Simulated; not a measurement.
**CF+ (triplet): inputs that go wrong at distance C1–F2 = 3.254 Å**

3 inputs are run for CF+ (triplet) as typed; the log has to tell whether the result can be used and what must change.

Computed with an electronic-structure code, Gaussian basis. Level: the settings change from run to run.

19 further runs of the same task are left out: 17 that didn't finish, 2 set aside as unsound or not needed. Runs told in other sessions of the task aren't counted.

## 1. The system

The geometry derives from a PBE0/def2-TZVP stationary point (not a proven minimum). One bond is set to the value named and the two fragments are kept rigid.

2 atoms, charge 1, spin multiplicity 3.

Atoms are counted from 1 here; the program's logs count them from 0.

No contacts short enough for the rule that draws bonds.

## 2. Attempt 1

The input, in.yaml:

```yaml
crystal:
  periodic: [false, false, false]
  atoms:
    - {symbol: C, position_ang: [0.000000, 0.000000, 0.000000]}
    - {symbol: F, position_ang: [0.000000, 0.000000, 3.254000]}
basis:
  gaussian: {orbitals: STO-3G}
total_charge: 1
magnetization: {spin_polarized: false, initial_magnetization: 2}
correlation: {method: sc_nevpt2, electrons: all, active_space: {window: {electrons: 4, orbitals: 4}, states: [{multiplicity: 3, irrep: 12, weights: [1]}]}}
```

The run is started by

```bash
$ dft run in.yaml --threads 1 --pin off --events-out ev --progress --plain --max-ram 2393MiB
```

The program printed:

```text
Functional definition: HF
  name "HF"
  cite "Fock, Z. Phys. 61, 126 (1930) doi:10.1007/BF01340294"
  parent pbe
  exchange = exact_x
  correlation = 0
137 factors; integrals over basis functions are off by at most 1.6e-8 eV
mean field evaluation 1: about -3638.9702 eV, gradient 4.6e0 eV
mean field evaluation 2: about -3638.9706 eV, gradient 4.6e0 eV
mean field evaluation 4: about -3638.8179 eV, gradient 3.7e0 eV
mean field evaluation 8: about -3669.5972 eV, gradient 4.4e-1 eV
mean field evaluation 16: about -3669.6066 eV, gradient 3.9e-2 eV
mean field evaluation 32: about -3669.6819 eV, gradient 9.8e-2 eV
mean field evaluation 64: about -3669.6836 eV, gradient 1.3e-1 eV
mean field evaluation 96: about -3669.6840 eV, gradient 4.7e-4 eV
mean field evaluation 128: about -3669.6837 eV, gradient 2.3e-3 eV
mean field evaluation 160: about -3669.6007 eV, gradient 2.0e-6 eV
mean field evaluation 192: about -3653.4570 eV, gradient 6.6e0 eV
mean field evaluation 224: about -3669.6840 eV, gradient 4.4e-6 eV
mean field -3669.68399679 eV, -134.8583994809 hartree, gradient 5.4e-7 eV, S^2 2.000000; 25 other end points of the search recorded, 0 dependent functions left out
reference -3669.68399679 eV, -134.8583994809 hartree; 8, 6 occupied and 2, 4 virtual orbitals, 137 factors
Error: the irrep 12 is not accepted for these orbitals, which take A1, B1, B2, A2, or 1 to 4
```

Run time: 0.24 s. Hardware: 1 thread of Arm Neoverse V1, shared host.

Diagnosis: The run stopped with an error. The symmetry label isn't among those of the (sub)group in which the program labels its orbitals. To mend it, name an irrep that the log lists.

## 3. Attempt 2

The input, in.yaml:

```yaml
crystal:
  periodic: [false, false, false]
  atoms:
    - {symbol: C, position_ang: [0.000000, 0.000000, 0.000000]}
    - {symbol: F, position_ang: [0.000000, 0.000000, 3.254000]}
basis:
  gaussian: {orbitals: cc-pVDZ}
total_charge: 1
magnetization: {spin_polarized: false, initial_magnetization: 2}
correlation: {method: CCSDT(Q), electrons: outside_noble_gas}
```

Same command.

The program printed:

```text
Error: YAML parse error: error: line 10 column 23: unknown variant `CCSDT(Q)`, expected one of mp2, rpa, ccsd, ccsd_t, bccd, bccd_t, ccsdt, ccsdt_q, ccsdt_q_b, ccsdtq, fci, sc_nevpt2, fic_nevpt4_sd, fic_mrcisd_q, fic_mrcisd_q_relaxed
  --> <input>:10:23
   |
 8 | total_charge: 1
 9 | magnetization: {spin_polarized: false, initial_magnetization: 2}
10 | correlation: {method: CCSDT(Q), electrons: outside_noble_gas}
   |                       ^ unknown variant `CCSDT(Q)`, expected one of mp2, rpa, ccsd, ccsd_t, bccd, bccd_t, ccsdt, ccsdt_q, ccsdt_q_b, ccsdtq, fci, sc_nevpt2, fic_nevpt4_sd, fic_mrcisd_q, fic_mrcisd_q_relaxed
```

Run time: 0.03 s. Hardware: 1 thread of Arm Neoverse V1, shared host.

What is wrong: The run was refused. The method's name isn't one that the program knows. Fix: name one from the list in the message.

## 4. Attempt 3

The input, in.yaml:

```yaml
crystal:
  periodic: [false, false, false]
  atoms:
    - {symbol: C, position_ang: [0.000000, 0.000000, 0.000000]}
    - {symbol: F, position_ang: [0.000000, 0.000000, 3.254000]}
basis:
  gaussian: {orbitals: aug-cc-pVDZ}
total_charge: 1
magnetization: {spin_polarized: false, initial_magnetization: 2}
correlation: {active_space: {window: {electrons: 4, orbitals: 4}, states: [{multiplicity: 3, irrep: T2g, weights: [1]}]}}
```

Same command.

The program printed:

```text
Functional definition: HF
  name "HF"
  cite "Fock, Z. Phys. 61, 126 (1930) doi:10.1007/BF01340294"
  parent pbe
  exchange = exact_x
  correlation = 0
732 factors; integrals over basis functions are off by at most 1.7e-7 eV
mean field evaluation 1: about -3686.1841 eV, gradient 8.0e1 eV
mean field evaluation 2: about -3686.1846 eV, gradient 8.0e1 eV
mean field evaluation 4: about -3692.9124 eV, gradient 5.9e1 eV
mean field evaluation 8: about -3718.6287 eV, gradient 9.6e0 eV
mean field evaluation 16: about -3718.8529 eV, gradient 9.1e-7 eV
mean field evaluation 32: about -3718.8814 eV, gradient 6.7e-2 eV
mean field evaluation 64: about -3718.8826 eV, gradient 1.4e-1 eV
mean field evaluation 96: about -3718.8792 eV, gradient 2.1e-1 eV
mean field evaluation 128: about -3718.8831 eV, gradient 4.6e-2 eV
mean field evaluation 160: about -3718.8825 eV, gradient 1.4e-1 eV
mean field evaluation 192: about -3718.8529 eV, gradient 3.7e-3 eV
mean field evaluation 224: about -3718.8797 eV, gradient 2.1e-2 eV
mean field evaluation 256: about -3703.7419 eV, gradient 5.3e1 eV
mean field -3718.88313419 eV, -136.6664344320 hartree, gradient 1.7e-6 eV, S^2 2.000000; 20 other end points of the search recorded, 0 dependent functions left out
reference -3718.88313419 eV, -136.6664344320 hartree; 8, 6 occupied and 38, 40 virtual orbitals, 732 factors
Error: the irrep T2g is not accepted for these orbitals, which take A1, B1, B2, A2, or 1 to 4
```

Run time: 1.8 s. Hardware: 1 thread of Arm Neoverse V1, shared host.

What is wrong: The run stopped with an error. The symmetry label isn't among those of the (sub)group in which the program labels its orbitals. Cure: name an irrep that the log lists.

## 5. Summary

```tsv
attempt	level	ended	cause	time
1	NEVPT2(4,4)/STO-3G	stopped by an error	the symmetry label isn't among those of the (sub)group in which the program labels its orbitals	0.24 s
2	'CCSDT(Q)'/cc-pVDZ	refused	the method's name isn't one that the program knows	0.03 s
3	CASSCF(4,4)/aug-cc-pVDZ	stopped by an error	the symmetry label isn't among those of the (sub)group in which the program labels its orbitals	1.8 s
```

2 stopped by an error, 1 refused.
